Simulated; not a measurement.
**H3O+ (singlet): correlated methods under varied settings at distance O1–H4 = 1.573 Å**

What do other methods and options give for H3O+ (singlet) at this geometry, and how long do they take?

Program: an electronic-structure code, Gaussian basis. Level of theory: the settings change from run to run. These are calculated values, not measurements.

22 further runs of the same task are left out: 2 for a known fault of the program, 11 that didn't finish, 9 set aside as unsound or not needed.

## 1. What is computed

The geometry derives from a PBE0/def2-TZVP stationary point (not a proven minimum). One bond is set to the value named and the two fragments are kept rigid.

4 atoms, charge 1, spin multiplicity 1.

Atoms are counted from 1 here; the program's logs count them from 0.

Bond lengths: O1–H2 0.978 Å, O1–H3 0.978 Å. Angles: H2–O1–H3 113.0°.

## 2. CISDT/6-31G

in.yaml reads:

```yaml
crystal:
  periodic: [false, false, false]
  atoms:
    - {symbol: O, position_ang: [0.014981, 0.026374, -0.050431]}
    - {symbol: H, position_ang: [0.955855, 0.040647, 0.216797]}
    - {symbol: H, position_ang: [-0.468721, 0.835899, 0.209492]}
    - {symbol: H, position_ang: [-0.724941, -1.295186, 0.374214]}
basis:
  gaussian: {orbitals: 6-31G}
total_charge: 1
correlation: {active_space: {ras: {orbitals: [4, 0, 10], electrons: 8, max_holes: 3, max_particles: 3}, fixed_orbitals: true}}
scf: {lower_state_search: light}
output: {forces: true}
```

Started as:

```console
$ dft run in.yaml --threads 1 --pin off --events-out ev --progress --plain --max-ram 2393MiB
```

Standard output:

```text
Functional definition: HF
  name "HF"
  cite "Fock, Z. Phys. 61, 126 (1930) doi:10.1007/BF01340294"
  parent pbe
  exchange = exact_x
  correlation = 0
171 factors; integrals over basis functions are off by at most 3.0e-4 eV
mean field evaluation 1: about -2065.2740 eV, gradient 6.2e1 eV
mean field evaluation 2: about -2065.2760 eV, gradient 6.2e1 eV
mean field evaluation 4: about -2072.3778 eV, gradient 1.6e0 eV
mean field evaluation 8: about -2072.3944 eV, gradient 5.5e-5 eV
mean field -2072.39444507 eV, -76.1590911370 hartree, gradient 1.8e-6 eV, S^2 0.000000; 0 other end points of the search recorded, 0 dependent functions left out
reference -2072.39444507 eV, -76.1590911370 hartree; 5, 5 occupied and 10, 10 virtual orbitals, 171 factors
state -2076.40870509 eV, -76.3066124718 hartree
the calculation of the forces begins
mean field evaluation 16: about -2072.3944 eV, gradient 1.8e-6 eV
Total energy: -2076.40870509 eV, -76.3066124718 hartree
Atom 0 at     0.014981     0.026374    -0.050431 Å, force    -2.207248    -3.942159     1.284426 eV/Å
Atom 1 at     0.955855     0.040647     0.216797 Å, force     0.375891    -0.343981     0.004965 eV/Å
Atom 2 at    -0.468721     0.835899     0.209492 Å, force    -0.490098     0.139447     0.000525 eV/Å
Atom 3 at    -0.724941    -1.295186     0.374214 Å, force     2.321455     4.146694    -1.289916 eV/Å
Dipole moment:    -0.149223    -0.262991     0.470261 e Å
```

Wall time 0.39 s (1 thread of Arm Neoverse V1, shared host).

From the report: 12,447 determinants.

## 3. CCSDT(Q) on UHF/6-31G

in.yaml, as its differences from that of step 2:

```diff
@@ -10,4 +10,5 @@
 total_charge: 1
-correlation: {active_space: {ras: {orbitals: [4, 0, 10], electrons: 8, max_holes: 3, max_particles: 3}, fixed_orbitals: true}}
-scf: {lower_state_search: light}
+magnetization: {spin_polarized: true, initial_magnetization: 0}
+correlation: {method: ccsdt_q, electrons: outside_noble_gas}
+scf: {omitted_lower_state_checks: [cluster_reference]}
 output: {forces: true}
```

Same command.

Standard output (excerpt; [...] marks lines left out):

```text
Functional definition: HF
  name "HF"
  cite "Fock, Z. Phys. 61, 126 (1930) doi:10.1007/BF01340294"
  parent pbe
[...]
278 factors; integrals over basis functions are off by at most 1.6e-7 eV
[...]
mean field -2072.39444574 eV, -76.1590911615 hartree, gradient 2.7e-6 eV, S^2 0.000000; 3 other end points of the search recorded, 0 dependent functions left out
1 core orbitals not correlated: weight in the atoms' cores, before any rotation towards them, 1.000 or more for the frozen orbitals, at most 0.000 for the correlated occupied ones
reference -2072.39444574 eV, -76.1590911615 hartree; 4, 4 occupied and 10, 10 virtual orbitals, 278 factors
second order -3.94823700 eV of doubles, -0.00000000 eV of singles
cycle   1  -3.93353307 eV  change    1.5e-2 eV  update   6.6e-2
[...]
cycle  14  -4.22624103 eV  change   -9.9e-8 eV  update   1.1e-7
perturbative correction -0.01645539 eV, -0.0006047243 hartree
[...]
Total energy: -2076.63714216 eV, -76.3150073791 hartree
Atom 0 at     0.014981     0.026374    -0.050431 Å, force    -2.218794    -3.964895     1.060940 eV/Å
Atom 1 at     0.955855     0.040647     0.216797 Å, force     0.547849    -0.368046     0.088555 eV/Å
Atom 2 at    -0.468721     0.835899     0.209492 Å, force    -0.601477     0.273551     0.082661 eV/Å
Atom 3 at    -0.724941    -1.295186     0.374214 Å, force     2.272422     4.059390    -1.232157 eV/Å
Dipole moment:    -0.140141    -0.246776     0.464426 e Å
Checks for a lower state left out: cluster_reference
```

It took 6 s on 1 thread of Arm Neoverse V1, shared host.

From the report: ⟨S²⟩ of the determinant 0.000 (pure singlet: 0.00); correlation -4.2427 eV; T1 0.022; largest double amplitude 0.09.

## 4. CCSDT(Q)/B/6-31++G**

in.yaml reads:

```yaml
crystal:
  periodic: [false, false, false]
  atoms:
    - {symbol: O, position_ang: [0.014981, 0.026374, -0.050431]}
    - {symbol: H, position_ang: [0.955855, 0.040647, 0.216797]}
    - {symbol: H, position_ang: [-0.468721, 0.835899, 0.209492]}
    - {symbol: H, position_ang: [-0.724941, -1.295186, 0.374214]}
basis:
  gaussian: {orbitals: "6-31++G**"}
total_charge: 1
magnetization: {spin_polarized: false}
hamiltonian: {xc: {name: B3LYP}}
correlation: {method: ccsdt_q_b, electrons: outside_noble_gas}
accuracy: high
```

The command is unchanged.

Standard output (excerpt; [...] marks lines left out):

```text
Functional definition: B3LYP
  name "B3LYP"
  cite "Stephens, Devlin, Chabalowski & Frisch, J. Phys. Chem. 98, 11623 (1994) doi:10.1021/j100096a001"
  cite "Becke, Phys. Rev. A 38, 3098 (1988) doi:10.1103/PhysRevA.38.3098"
  cite "Lee, Yang & Parr, Phys. Rev. B 37, 785 (1988) doi:10.1103/PhysRevB.37.785"
  cite "Vosko, Wilk & Nusair, Can. J. Phys. 58, 1200 (1980) doi:10.1139/p80-159"
[...]
714 factors; integrals over basis functions are off by at most 3.3e-9 eV
[...]
mean field -2084.68178272 eV, -76.6106424669 hartree, gradient 1.4e-8 eV, S^2 0.000000; 0 other end points of the search recorded, 0 dependent functions left out
1 core orbitals not correlated: weight in the atoms' cores, before any rotation towards them, 1.000 or more for the frozen orbitals, at most 0.000 for the correlated occupied ones
reference -2073.11455231 eV, -76.1855545900 hartree; 4, 4 occupied and 32, 32 virtual orbitals, 714 factors
second order -6.03680918 eV of doubles, -0.16428740 eV of singles
cycle   1  -6.02492673 eV  change    1.7e-1 eV  update   6.9e-2
[...]
cycle  23  -6.38311613 eV  change  -1.8e-10 eV  update  3.7e-10
perturbative correction -0.01947719 eV, -0.0007157737 hartree
Total energy: -2079.51714564 eV, -76.4208455550 hartree
```

Wall time 6 s (1 thread of Arm Neoverse V1, shared host).

From the report: correlation -6.4026 eV; T1 0.008; largest double amplitude 0.06. The orbitals are Kohn-Sham ones, so correlation energy and T1 don't compare with those on Hartree-Fock orbitals.

## 5. CCSDT on RHF/def2-mTZVP

in.yaml, as its differences from that of step 4:

```diff
@@ -8,7 +8,6 @@
 basis:
-  gaussian: {orbitals: "6-31++G**"}
+  gaussian: {orbitals: def2-mTZVP}
 total_charge: 1
 magnetization: {spin_polarized: false}
-hamiltonian: {xc: {name: B3LYP}}
-correlation: {method: ccsdt_q_b, electrons: outside_noble_gas}
-accuracy: high
+correlation: {method: ccsdt, electrons: all, diis_vectors: 4}
+output: {forces: true}
```

Same command.

Standard output (excerpt; [...] marks lines left out):

```text
Functional definition: HF
  name "HF"
  cite "Fock, Z. Phys. 61, 126 (1930) doi:10.1007/BF01340294"
  parent pbe
[...]
527 factors; integrals over basis functions are off by at most 2.3e-7 eV
[...]
mean field -2073.86057406 eV, -76.2129703834 hartree, gradient 1.6e-6 eV, S^2 0.000000; 0 other end points of the search recorded, 0 dependent functions left out
reference -2073.86057406 eV, -76.2129703834 hartree; 5, 5 occupied and 28, 28 virtual orbitals, 527 factors
second order -6.49373992 eV of doubles, -0.00000000 eV of singles
cycle   1  -6.47196366 eV  change    2.2e-2 eV  update   6.9e-2
[...]
cycle  15  -6.88542108 eV  change    3.4e-7 eV  update   1.1e-6
[...]
Total energy: -2080.74599514 eV, -76.4660049411 hartree
Atom 0 at     0.014981     0.026374    -0.050431 Å, force    -2.215742    -3.969861    -0.074944 eV/Å
Atom 1 at     0.955855     0.040647     0.216797 Å, force     0.152465    -0.141706     0.519636 eV/Å
Atom 2 at    -0.468721     0.835899     0.209492 Å, force    -0.204695     0.057674     0.517805 eV/Å
Atom 3 at    -0.724941    -1.295186     0.374214 Å, force     2.267972     4.053894    -0.962497 eV/Å
Dipole moment:    -0.153108    -0.271054     0.350031 e Å
```

Run time: 8 s. Hardware: 1 thread of Arm Neoverse V1, shared host.

From the report: correlation -6.8854 eV; T1 0.017; largest double amplitude 0.07.

## 6. CASSCF(4,9)/6-31G*

in.yaml, as its differences from that of step 5:

```diff
@@ -8,6 +8,5 @@
 basis:
-  gaussian: {orbitals: def2-mTZVP}
+  gaussian: {orbitals: "6-31G*"}
 total_charge: 1
-magnetization: {spin_polarized: false}
-correlation: {method: ccsdt, electrons: all, diis_vectors: 4}
+correlation: {active_space: {window: {electrons: 4, orbitals: 9}}}
 output: {forces: true}
```

Launched as before.

Standard output (excerpt; [...] marks lines left out):

```text
Functional definition: HF
  name "HF"
  cite "Fock, Z. Phys. 61, 126 (1930) doi:10.1007/BF01340294"
  parent pbe
[...]
221 factors; integrals over basis functions are off by at most 8.2e-4 eV
[...]
mean field -2072.89473823 eV, -76.1774765714 hartree, gradient 1.1e-6 eV, S^2 0.000000; 0 other end points of the search recorded, 0 dependent functions left out
reference -2072.89473823 eV, -76.1774765714 hartree; 5, 5 occupied and 16, 16 virtual orbitals, 221 factors
state -2075.22254046 eV, -76.2630217257 hartree
[...]
WARN: the results are in doubt because the forces break the atoms' symmetry
Total energy: -2075.22254046 eV, -76.2630217257 hartree
Atom 0 at     0.014981     0.026374    -0.050431 Å, force    -1.378894    -4.099093     0.330651 eV/Å
Atom 1 at     0.955855     0.040647     0.216797 Å, force    -0.691979    -0.153693     0.218567 eV/Å
Atom 2 at    -0.468721     0.835899     0.209492 Å, force    -0.251299     0.035656     0.483338 eV/Å
Atom 3 at    -0.724941    -1.295186     0.374214 Å, force     2.322173     4.217130    -1.032557 eV/Å
Dipole moment:    -0.129519    -0.257102     0.400101 e Å
In doubt: the forces break the atoms' symmetry
```

Run time: 11 s. Hardware: 1 thread of Arm Neoverse V1, shared host.

From the report: 1,296 determinants; active occupations 1.97, 1.93, 0.06, 0.02, 0.00, 0.00, 0.00, 0.00, 0.00. Mind the lines of doubt at the end of the log.

## 7. The runs in one table

Where basis and cores are those of an earlier FCI/6-31G run (-2076.6360 eV), and the state is the same kind, the miss against it is given. † marks a result that the program doubts.

```tsv
level	correlated	functions	energy (eV)	from FCI (meV)	time
CISDT/6-31G	outside noble gas	15	-2076.4087	227.3	0.39 s
CCSDT(Q) on UHF/6-31G	outside noble gas	15	-2076.6371	-1.2	6 s
CCSDT(Q)/B/6-31++G** (on B3LYP orbitals)	outside noble gas	37	-2079.5171		6 s
CCSDT on RHF/def2-mTZVP	all	33	-2080.7460		8 s
CASSCF(4,9)/6-31G* †		21	-2075.2225		11 s
```

## 8. Outcome

| quantity | value |
| --- | --- |
| runs | 5 |
| quickest | CISDT/6-31G, 0.39 s |
| slowest | CASSCF(4,9)/6-31G* †, 11 s |

What this shows: Total energies in different bases, with other cores or another treatment of relativity can't be set against each other. CASSCF(4,9)/6-31G* † took 27 times as long as CISDT/6-31G; the jobs differ in more than the method. Among the correlated runs with a miss given, it spans -1 to +227 meV.
